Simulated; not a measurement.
# BH2− (singlet): trial inputs and their diagnosis at scale of all distances = 1.130

3 inputs are run for BH2− (singlet) as typed; the log has to tell whether the result can be used and what must change.

The runs use an electronic-structure code, Gaussian basis; the settings change from run to run.

14 further runs of the same task are left out: 9 that didn't finish, 5 set aside as unsound or not needed.

## (1) What is computed

The geometry derives from a PBE0/def2-TZVPD stationary point (not a proven minimum). All distances are scaled together.

3 atoms, charge -1, spin multiplicity 1.

Atoms are counted from 1 here; the program's logs count them from 0.

Bond lengths: B1–H2 1.409 Å, B1–H3 1.409 Å. Angles: H2–B1–H3 102.0°.

Geometry (Å):

```xyz
3
BH2
B     0.0000   -0.1394    0.0000
H     0.0000    0.7476   -1.0951
H     0.0000    0.7476    1.0951
```

## (2) Attempt 1

The input, in.yaml:

```yaml
crystal:
  periodic: [false, false, false]
  atoms:
    - {symbol: B, position_ang: [0.000000, -0.139406, 0.000000]}
    - {symbol: H, position_ang: [0.000000, 0.747624, -1.095056]}
    - {symbol: H, position_ang: [0.000000, 0.747624, 1.095056]}
basis:
  gaussian: {orbitals: "6-31G*"}
total_charge: -1
hamiltonian: {xc: pbe}
correlation: {active_space: {window: {electrons: 2, orbitals: 2}}}
```

Run with:

```console
$ dft run in.yaml --threads 1 --pin off --events-out ev --progress --plain --max-ram 2393MiB
```

What it wrote:

```text
Error: invalid value for `correlation.active_space`: it starts from restricted Hartree–Fock orbitals; set hamiltonian.xc: hf without magnetization.spin_polarized
```

It took 0.03 s on 1 thread of Arm Neoverse V1, shared host.

**Diagnosis.** The run was refused. An active space is asked on a functional's orbitals. Fix: start from Hartree-Fock.

## (3) Attempt 2

The input, in.yaml:

```yaml
crystal:
  periodic: [false, false, false]
  atoms:
    - {symbol: B, position_ang: [0.000000, -0.139406, 0.000000]}
    - {symbol: H, position_ang: [0.000000, 0.747624, -1.095056]}
    - {symbol: H, position_ang: [0.000000, 0.747624, 1.095056]}
basis:
  gaussian: {orbitals: "6-31++G**"}
total_charge: -1
correlation: {method: sc_nevpt2, electrons: valence, active_space: {window: {electrons: 2, orbitals: 2}, states: [{multiplicity: 1, irrep: T2g, weights: [1]}]}}
accuracy: high
```

The command is unchanged.

What it wrote:

```text
Functional definition: HF
  name "HF"
  cite "Fock, Z. Phys. 61, 126 (1930) doi:10.1007/BF01340294"
  parent pbe
  exchange = exact_x
  correlation = 0
the irreps are read with x along [1.000, -0.000, 0.000], y along [0.000, 0.000, -1.000] and z along [0.000, 1.000, 0.000] of the geometry given
583 factors; integrals over basis functions are off by at most 3.3e-9 eV
mean field evaluation 1: about -698.2439 eV, gradient 1.2e1 eV
mean field evaluation 2: about -698.2438 eV, gradient 1.2e1 eV
mean field evaluation 4: about -699.2490 eV, gradient 1.6e0 eV
mean field evaluation 8: about -699.3009 eV, gradient 1.5e-3 eV
mean field evaluation 16: about -691.2682 eV, gradient 2.0e1 eV
mean field evaluation 32: about -699.2944 eV, gradient 6.5e-1 eV
mean field -699.30084876 eV, -25.6988321888 hartree, gradient 2.3e-8 eV, S^2 0.000000; 3 other end points of the search recorded, 0 dependent functions left out; unrestricted orbitals would lower it
reference -699.30084876 eV, -25.6988321888 hartree; 4, 4 occupied and 27, 27 virtual orbitals, 583 factors
Error: the irrep T2g is not accepted for these orbitals, which take A1, B1, B2, A2, or 1 to 4
```

It took 0.18 s on 1 thread of Arm Neoverse V1, shared host.

Diagnosis: The run stopped with an error. The symmetry label isn't in the molecule's group. To mend it, name an irrep that the log lists.

## (4) Attempt 3

The input, in.yaml:

```yaml
crystal:
  periodic: [false, false, false]
  atoms:
    - {symbol: B, position_ang: [0.000000, -0.139406, 0.000000]}
    - {symbol: H, position_ang: [0.000000, 0.747624, -1.095056]}
    - {symbol: H, position_ang: [0.000000, 0.747624, 1.095056]}
basis:
  gaussian: {orbitals: cc-pVDZ}
total_charge: -1
magnetization: {spin_polarized: false}
correlation: {method: sc_nevpt2, electrons: outside_noble_gas, diis_vectors: 1}
scf: {lower_state_search: full}
output: {forces: true}
```

Same command.

What it wrote:

```text
Error: "diis_vectors" apply only to coupled cluster; leave them out
```

It took 0.03 s on 1 thread of Arm Neoverse V1, shared host.

What is wrong: The run was refused. It says: «"diis_vectors" apply only to coupled cluster».

## (5) Summary

| attempt | level | ended | cause | time |
| --- | --- | --- | --- | --- |
| 1 | CASSCF(2,2)/6-31G* | refused | an active space is asked on a functional's orbitals | 0.03 s |
| 2 | NEVPT2(2,2)/6-31++G** | stopped by an error | the symmetry label isn't in the molecule's group | 0.18 s |
| 3 | 'sc_nevpt2'/cc-pVDZ | refused | "diis_vectors" apply only to coupled cluster | 0.03 s |

2 refused, 1 stopped by an error.
